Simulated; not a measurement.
# The cluster Li₂H₂: single points with varied inputs

Aim: run the cluster Li₂H₂ under a spread of inputs, and see what each costs and gives.

Computed with an electronic-structure code, Gaussian basis. Level: the settings change from run to run.

**1. The geometry**

The structure was relaxed beforehand with PBE-D4 in a triple-zeta def2 set.

4 atoms, charge 0, spin multiplicity 1.

Atoms are counted from 1 here; the program's logs count them from 0.

Bond lengths: Li1–Li2 2.282 Å, Li1–H3 1.746 Å, Li1–H4 1.747 Å, Li2–H3 1.747 Å, Li2–H4 1.747 Å. Angles: Li2–Li1–H3 49.2°, Li2–Li1–H4 49.2°, H3–Li1–H4 98.4°, Li1–Li2–H3 49.2°, Li1–Li2–H4 49.2°, H3–Li2–H4 98.4°, Li1–H3–Li2 81.6°, Li1–H4–Li2 81.6°.

Coordinates:

```xyz
4
charge 0, multiplicity 1
Li   -0.5609   -0.1314   -0.9849
Li    0.5533    0.1422    0.9877
H    -0.8805   -0.7789    0.6053
H     0.8882    0.7681   -0.6081
```

**2. BLYP/6-31G**

Options: finite nuclei, D3(BJ) with three-body dispersion.

File in.yaml:

```yaml
crystal:
  periodic: [false, false, false]
  atoms:
    - {symbol: Li, position_ang: [-0.560949, -0.131413, -0.984933]}
    - {symbol: Li, position_ang: [0.553284, 0.142215, 0.987728]}
    - {symbol: H, position_ang: [-0.880491, -0.778911, 0.605267]}
    - {symbol: H, position_ang: [0.888156, 0.768110, -0.608062]}
basis:
  gaussian: {orbitals: 6-31G, nuclear_model: gaussian}
hamiltonian: {xc: {name: BLYP}, dispersion: d3bjatm}
output: {forces: true}
```

On the command line:

```
dft run in.yaml --threads 4 --pin off --events-out ev --progress --plain --max-ram 3916MiB
```

Log:

```text
Functional definition: BLYP
  name "BLYP"
  cite "Becke, Phys. Rev. A 38, 3098 (1988) doi:10.1103/PhysRevA.38.3098"
  cite "Lee, Yang & Parr, Phys. Rev. B 37, 785 (1988) doi:10.1103/PhysRevB.37.785"
  parameter beta = 0.0042
  parameter a = 0.04918
  parameter b = 0.132
  parameter c = 0.2533
  parameter d = 0.349
  exchange = b88_x(beta = beta)
  correlation = lyp_c(a = a, b = b, c = c, d = d)
316 factors; integrals over basis functions are off by at most 4.1e-5 eV
mean field evaluation 1: about -439.0458 eV, gradient 1.9e1 eV
mean field evaluation 2: about -439.7311 eV, gradient 1.3e1 eV
mean field evaluation 4: about -440.8032 eV, gradient 4.2e-2 eV
mean field evaluation 8: about -440.7971 eV, gradient 8.1e-5 eV
mean field -440.79707264 eV, -16.1989936366 hartree, gradient 3.3e-6 eV, S^2 0.000000; 0 other end points of the search recorded, 0 dependent functions left out
the calculation of the forces begins
reference -440.79737926 eV, -16.1990049047 hartree; 4, 4 occupied and 18, 18 virtual orbitals, 316 factors
Total energy: -440.89215923 eV, -16.2024880042 hartree
Atom 0 at    -0.560949    -0.131413    -0.984933 Å, force    -0.186531    -0.058152    -0.347537 eV/Å
Atom 1 at     0.553284     0.142215     0.987728 Å, force     0.202193     0.037007     0.341853 eV/Å
Atom 2 at    -0.880491    -0.778911     0.605267 Å, force    -0.169472    -0.130913     0.114104 eV/Å
Atom 3 at     0.888156     0.768110    -0.608062 Å, force     0.153810     0.152057    -0.108420 eV/Å
Dipole moment:    -0.008668     0.012219     0.003153 e Å
```

Wall time 0.25 s (4 threads of Arm Neoverse V1, shared host).

Largest force 0.399 eV/Å, dipole 0.07 D.

**3. r2SCANh/def2-SVP**

Set apart from the defaults: density fitting with def2-universal-jkfit, a point charge of -1.00 e beside it, D4 dispersion.

Edit in.yaml of step 2 so:

```diff
@@ -8,4 +8,5 @@
 basis:
-  gaussian: {orbitals: 6-31G, nuclear_model: gaussian}
-hamiltonian: {xc: {name: BLYP}, dispersion: d3bjatm}
+  gaussian: {orbitals: def2-SVP, fitting: {mean_field: def2-universal-jkfit}, point_charges: [{charge: -1.00, position_ang: [3.468, -0.961, -0.795]}]}
+hamiltonian: {xc: {name: r2SCANh}, dispersion: d4}
+scf: {omitted_lower_state_checks: [starts]}
 output: {forces: true}
```

Same command.

Log (excerpt; [...] marks lines left out):

```text
Functional definition: r2SCANh
  name "r2SCANh"
  cite "Bursch, Neugebauer, Ehlert & Grimme, J. Chem. Phys. 156, 134105 (2022) doi:10.1063/5.0086040"
  cite "Furness, Kaplan, Ning, Perdew & Sun, J. Phys. Chem. Lett. 11, 8208 (2020) doi:10.1021/acs.jpclett.0c02405"
  cite "Furness, Kaplan, Ning, Perdew & Sun, J. Phys. Chem. Lett. 11, 9248 (2020) doi:10.1021/acs.jpclett.0c03077"
  parent r2scan
[...]
138 factors; integrals over basis functions are off by at most 4.1e-1 eV
[...]
mean field -440.58681528 eV, -16.1912668210 hartree, gradient 2.0e-5 eV, S^2 0.000000; 0 other end points of the search recorded, 0 dependent functions left out
[...]
reference -440.58683663 eV, -16.1912676056 hartree; 4, 4 occupied and 24, 24 virtual orbitals, 138 factors
Total energy: -440.60019282 eV, -16.1917584367 hartree
Atom 0 at    -0.560949    -0.131413    -0.984933 Å, force     0.431917    -0.056253     0.027356 eV/Å
Atom 1 at     0.553284     0.142215     0.987728 Å, force     0.618048    -0.219547    -0.394538 eV/Å
Atom 2 at    -0.880491    -0.778911     0.605267 Å, force    -0.393221    -0.041211     0.147371 eV/Å
Atom 3 at     0.888156     0.768110    -0.608062 Å, force    -0.689008     0.491728     0.022695 eV/Å
Dipole moment:     0.225030    -0.062892    -0.007335 e Å
Checks for a lower state left out: starts
```

Run time: 0.55 s. Hardware: 4 threads of Arm Neoverse V1, shared host.

Largest force 0.847 eV/Å, dipole 1.12 D.

**4. LC-wPBE/def2-SVPD**

This run has charge +1, multiplicity 2.

File in.yaml:

```yaml
crystal:
  periodic: [false, false, false]
  atoms:
    - {symbol: Li, position_ang: [-0.560949, -0.131413, -0.984933]}
    - {symbol: Li, position_ang: [0.553284, 0.142215, 0.987728]}
    - {symbol: H, position_ang: [-0.880491, -0.778911, 0.605267]}
    - {symbol: H, position_ang: [0.888156, 0.768110, -0.608062]}
basis:
  gaussian: {orbitals: def2-SVPD}
total_charge: 1
magnetization: {spin_polarized: true, initial_magnetization: 1}
hamiltonian: {xc: {name: LC-wPBE}}
```

Same command.

Log (excerpt; [...] marks lines left out):

```text
Functional definition: LC-wPBE
  name "LC-wPBE"
  cite "Vydrov & Scuseria, J. Chem. Phys. 125, 234109 (2006) doi:10.1063/1.2409292"
  cite "Heyd & Scuseria, J. Chem. Phys. 120, 7274 (2004) doi:10.1063/1.1668634"
  cite "Ernzerhof & Perdew, J. Chem. Phys. 109, 3313 (1998) doi:10.1063/1.476928"
  cite "Perdew, Burke & Ernzerhof, Phys. Rev. Lett. 77, 3865 (1996) doi:10.1103/PhysRevLett.77.3865"
  parent pbe
[...]
426 factors; their error is unknown
268 factors; integrals over basis functions are off by at most 1.9e-5 eV
[...]
mean field -432.19842446 eV, -15.8829991442 hartree, gradient 6.9e-5 eV, S^2 0.776277; 2 other end points of the search recorded, 0 dependent functions left out
reference -432.19842447 eV, -15.8829991448 hartree; 4, 3 occupied and 36, 37 virtual orbitals, 426 factors
Total energy: -432.19842447 eV, -15.8829991448 hartree
```

Wall time 0.5 s (4 threads of Arm Neoverse V1, shared host).

⟨S²⟩ 0.776.

**5. SPW92/6-31G***

Options: atoms shaken by 0.03 Å.

File in.yaml:

```yaml
crystal:
  periodic: [false, false, false]
  atoms:
    - {symbol: Li, position_ang: [-0.606110, -0.095785, -0.984731]}
    - {symbol: Li, position_ang: [0.553970, 0.182308, 0.950205]}
    - {symbol: H, position_ang: [-0.837330, -0.828194, 0.578539]}
    - {symbol: H, position_ang: [0.860362, 0.730445, -0.606052]}
basis:
  gaussian: {orbitals: "6-31G*"}
hamiltonian: {xc: {name: SPW92}}
scf: {omitted_lower_state_checks: [starts]}
output: {forces: true}
```

The command is unchanged.

Log (excerpt; [...] marks lines left out):

```text
Functional definition: SPW92
  name "SPW92"
  cite "Dirac, Proc. Camb. Phil. Soc. 26, 376 (1930) doi:10.1017/S0305004100016108"
  cite "Slater, Phys. Rev. 81, 385 (1951) doi:10.1103/PhysRev.81.385"
  cite "Perdew & Wang, Phys. Rev. B 45, 13244 (1992) doi:10.1103/PhysRevB.45.13244"
[...]
334 factors; their error is unknown
[...]
mean field -432.65880041 eV, -15.8999176484 hartree, gradient 3.6e-5 eV, S^2 0.000000; 0 other end points of the search recorded, 0 dependent functions left out
[...]
reference -432.65884788 eV, -15.8999193930 hartree; 4, 4 occupied and 30, 30 virtual orbitals, 334 factors
Total energy: -432.65884788 eV, -15.8999193930 hartree
Atom 0 at    -0.606110    -0.095785    -0.984731 Å, force    -0.119849    -0.126427    -0.226999 eV/Å
Atom 1 at     0.553970     0.182308     0.950205 Å, force     0.074933    -0.159473     0.404518 eV/Å
Atom 2 at    -0.837330    -0.828194     0.578539 Å, force    -0.184564    -0.065593     0.156436 eV/Å
Atom 3 at     0.860362     0.730445    -0.606052 Å, force     0.229481     0.351492    -0.333955 eV/Å
Dipole moment:    -0.040020     0.095552    -0.005580 e Å
Checks for a lower state left out: starts
```

Wall time 0.15 s (4 threads of Arm Neoverse V1, shared host).

Largest force 0.536 eV/Å, dipole 0.50 D.

**6. All runs side by side**

```
            level  charge  multiplicity               geometry  functions  energy (eV)    time
       BLYP/6-31G       0             1                relaxed         22     -440.892  0.25 s
 r2SCANh/def2-SVP       0             1  relaxed, point charge         28     -440.600  0.55 s
LC-wPBE/def2-SVPD       1             2                relaxed         40     -432.198   0.5 s
     SPW92/6-31G*       0             1                 shaken         34     -432.659  0.15 s
```

**7. Summary of results**

| quantity | value |
| --- | --- |
| runs | 4 |
| quickest | SPW92/6-31G*, 0.15 s |
| slowest | r2SCANh/def2-SVP, 0.55 s |

In words: The runs differ in state or geometry as well as level, so their energies can't be set against each other. r2SCANh/def2-SVP took 4 times as long as SPW92/6-31G*. The jobs differ in tasks and options as well as level. At the PBE-D4/def2-TZVP geometry and in the same state, the sound runs without point charges leave forces up to 0.40 eV/Å (BLYP/6-31G), against 0.5 eV/Å where the atoms were moved.
